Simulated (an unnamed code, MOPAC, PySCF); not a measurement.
Molecule: C₄H₁₀O (charge 0, singlet). SMILES: CC(C)CO
Geometry: optimised at B3LYP-D3(BJ)/def2-TZVP (unnamed code).

PM7 beside other levels, property by property. Terms: UHF or UKS for open shells; PM7 with its own dispersion and hydrogen-bond terms; six Cartesian d functions in 6-31G* and its kin unless marked 5d; each state is the SCF solution reached for its charge and spin; non-relativistic; frozen cores in correlated levels; spin-orbit terms left out; no dispersion term unless named. CBS marks a two-point X^-3 extrapolation of the correlation energy; Hartree-Fock from the larger set. [CCSD(T)-MP2]/basis is that difference in the basis named. First-principles rows: single points at B3LYP-D3(BJ) geometries (unnamed code), with unscaled harmonic terms from B3LYP/6-31G* (unnamed code) at its own minima, enthalpies of formation by atomisation with measured atoms. Semi-empirical rows: MOPAC heats of formation at their own minima for 298 K; differences of heats of formation at the shared geometry for vertical values; dipoles at the shared geometry.

Measured values: Active Thermochemical Tables 1.112 (ions: stationary electron), as tabulated in the package chemicals; CRC Handbook, as tabulated in the package chemicals; G2/97 table in ASE (Curtiss et al.); CRC Handbook, as tabulated in the package chemicals; NIST CCCBDB, as tabulated in the package chemicals; they hold spin-orbit and core effects, anharmonicity and other conformers. Coupled cluster (unnamed code) is a level with limits of its own, used here on species with T1 under 0.025 (0.045 for open shells) and stable references: (a) RI-MP2/CBS(aug-cc-pVTZ,aug-cc-pVQZ)+[CCSD(T)-MP2]/aug-cc-pVTZ; (b) CCSD(T)/CBS(cc-pVTZ,cc-pVQZ).

```json
[
 {"property": "C-H bond dissociation enthalpy at 298 K, to C[C](C)CO + H atom (kcal/mol)", "PM7 (MOPAC)": "76.1", "AM1 (MOPAC)": "76.6", "PM6 (MOPAC)": "74.4", "M06-2X/6-31G* (5d) (PySCF)": "97.5", "to compare with": "98.2 coupled cluster (b)"},
 {"property": "C-H bond dissociation enthalpy at 298 K, to [CH2]C(C)CO + H atom (kcal/mol)", "PM7 (MOPAC)": "87.0", "AM1 (MOPAC)": "85.6", "PM6 (MOPAC)": "85.2", "M06-2X/6-31G* (5d) (PySCF)": "102.3", "to compare with": "101.7 coupled cluster (b)"},
 {"property": "enthalpy of formation at 298 K (kcal/mol)", "PM7 (MOPAC)": "-66.4", "AM1 (MOPAC)": "-74.1", "PM6 (MOPAC)": "-65.8", "M06-2X/6-31G* (5d) (PySCF)": "-65.4", "to compare with": "-67.8 measured"},
 {"property": "vertical ionisation energy to the doublet (eV)", "PM7 (MOPAC)": "10.08", "AM1 (MOPAC)": "10.37", "PM6 (MOPAC)": "9.85", "M06-2X/6-31G* (5d) (PySCF)": "10.41", "to compare with": "10.76 coupled cluster (a)"},
 {"property": "H-O bond dissociation enthalpy at 298 K, to CC(C)C[O] + H atom (kcal/mol)", "PM7 (MOPAC)": "96.8", "AM1 (MOPAC)": "98.3", "PM6 (MOPAC)": "99.3", "M06-2X/6-31G* (5d) (PySCF)": "97.9", "to compare with": "105.2 coupled cluster (b)"},
 {"property": "C-C bond dissociation enthalpy at 298 K, to C[CH]C + [CH2]O (CH3O) (kcal/mol)", "PM7 (MOPAC)": "49.6", "AM1 (MOPAC)": "49.7", "PM6 (MOPAC)": "46.3", "M06-2X/6-31G* (5d) (PySCF)": "88.8", "to compare with": "85.5 measured"},
 {"property": "size of the dipole moment (D)", "PM7 (MOPAC)": "1.90", "AM1 (MOPAC)": "1.49", "PM6 (MOPAC)": "1.97", "M06-2X/6-31G* (5d) (PySCF)": "1.48", "to compare with": "1.64 measured"},
 {"property": "C-H bond dissociation enthalpy at 298 K, to CC(C)[CH]O + H atom (kcal/mol)", "PM7 (MOPAC)": "75.9", "AM1 (MOPAC)": "78.1", "PM6 (MOPAC)": "73.4", "M06-2X/6-31G* (5d) (PySCF)": "95.2", "to compare with": "95.8 coupled cluster (b)"}
]
```

As the rows show:
- C-H bond dissociation enthalpy at 298 K, to C[C](C)CO + H atom: PM7 lies 22.1 kcal/mol below coupled cluster.
- C-H bond dissociation enthalpy at 298 K, to [CH2]C(C)CO + H atom: PM7 lies 14.7 kcal/mol below coupled cluster.
- enthalpy of formation at 298 K: PM7 lies 1.4 kcal/mol above the measured value.
- vertical ionisation energy to the doublet: PM7 lies 0.68 eV below coupled cluster.
- H-O bond dissociation enthalpy at 298 K, to CC(C)C[O] + H atom: PM7 lies 8.4 kcal/mol below coupled cluster.
- C-C bond dissociation enthalpy at 298 K, to C[CH]C + [CH2]O (CH3O): PM7 lies 35.9 kcal/mol below the measured value.
- size of the dipole moment: PM7 lies 0.26 D above the measured value.
- C-H bond dissociation enthalpy at 298 K, to CC(C)[CH]O + H atom: PM7 lies 19.9 kcal/mol below coupled cluster.

The properties are those with a value to compare with, at most eight drawn at random. No case is left out for the size of its miss. Left out are saddle points of the reference geometry, anions that the best level run finds unbound, excited spin states, species near biochemistry, 298 K rows of species without real B3LYP wavenumbers, cases with under five habitual levels, runs that failed or that the program found above a lower state of the same kind, table entries that another table contradicts, and a share of species set aside by lot.
